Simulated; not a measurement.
**Question.** Pt (fcc (Cu type), Fm-3m) is relaxed with DFT-PBEsol with PAW potentials. What lattice parameters of the conventional cell result?

**Answer.** a = 3.918 Å.

Measured, for comparison: a (Å) 3.913 [static lattice; 0 K; as given in Daniel Mejia-Rodriguez, S. B. Trickey, Physical review. B. (2018), arXiv:1807.09216] against 3.918. The calculation is for a static lattice.

Symmetry was held in the PBEsol relaxation. No spin polarisation was allowed. Spin–orbit coupling is left out wherever it is not named.

Potentials: the earlier of the program's two PAW sets. The files were generated under PBE; for other functionals the program regenerates the frozen cores, and for LDA and PBEsol the local potential too.
